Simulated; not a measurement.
**Property card for Cu3Au**

Cu3Au:
```yaml
crystal:
  lattice:
    - [3.71331, 0.00000, 0.00000]
    - [0.00000, 3.71331, 0.00000]
    - [0.00000, 0.00000, 3.71331]
  atoms:
    - { symbol: Au, position: [0.00000, 0.00000, 0.00000] }
    - { symbol: Cu, position: [0.00000, 0.50000, 0.50000] }
    - { symbol: Cu, position: [0.50000, 0.00000, 0.50000] }
    - { symbol: Cu, position: [0.50000, 0.50000, 0.00000] }
```

Space group Pm-3m (No. 221), Cu3Au type; conventional cell a = 3.713 Å, b = 3.713 Å, c = 3.713 Å, α = 90.00°, β = 90.00°, γ = 90.00°.

Method: DFT-PBEsol with PAW potentials. Geometry: relaxed at this level of theory. Other levels are named where they apply.

Cell and energy:

```yaml
volume_per_atom: 12.80 Å³
density: 12.57 g/cm³
Formation energy from the elements (no fitted shifts): -0.044 eV/atom
```

Electronic structure:

```yaml
electronic_character: metallic (no gap)
Density of states at the Fermi level: 0.26 states/eV per atom (mean over ±0.08 eV)
Gap with spin–orbit coupling: none (metallic)
```

Mechanics:

```yaml
Bulk modulus (Birch–Murnaghan fit): 171 GPa
Pressure derivative B′: 5.3
Elastic constants (relaxed ions, GPa): C11 = 215, C12 = 149, C44 = 79.6
mechanical_stability: stable (all eigenvalues of C positive)
hill_bulk_and_shear_moduli: 171 and 56.1 GPa
Young's modulus: 152 GPa
Poisson's ratio: 0.35
debye_temperature_from_the_elastic_constants: 302 K
```

Charges:

```yaml
bader_charges: Au -0.53, Cu +0.18 e
```

Measured values beside these (the calculation is for a static lattice, so differences also hold thermal and zero-point effects unless the basis says static lattice):

| quantity | measured | PBEsol | basis and source |
|---|---|---|---|
| a (Å) | 3.750 | 3.713 | temperature not stated; as given in Niraj K. Nepal, Santosh Adhikari, Jefferson E. Bates et al., Physical review. B. (2019), arXiv:1905.09348 |
| ΔH_f (eV/atom) | -0.07 | -0.04 | room temperature; 320 K; as given in Niraj K. Nepal, Santosh Adhikari, Jefferson E. Bates et al., Physical review. B. (2019), arXiv:1905.09348 |

The cell was relaxed with PBEsol under the symmetry of its start. The run is not spin-polarised. As this level gives no gap, shear constants depend on the k-mesh and smearing (Fermi–Dirac, 0.1 eV here). The references are the lowest solids computed at this level, not always the standard phases. Scalar-relativistic: spin–orbit coupling is off unless named, which matters more the heavier the elements.

Potentials: the later of the program's two PAW sets.
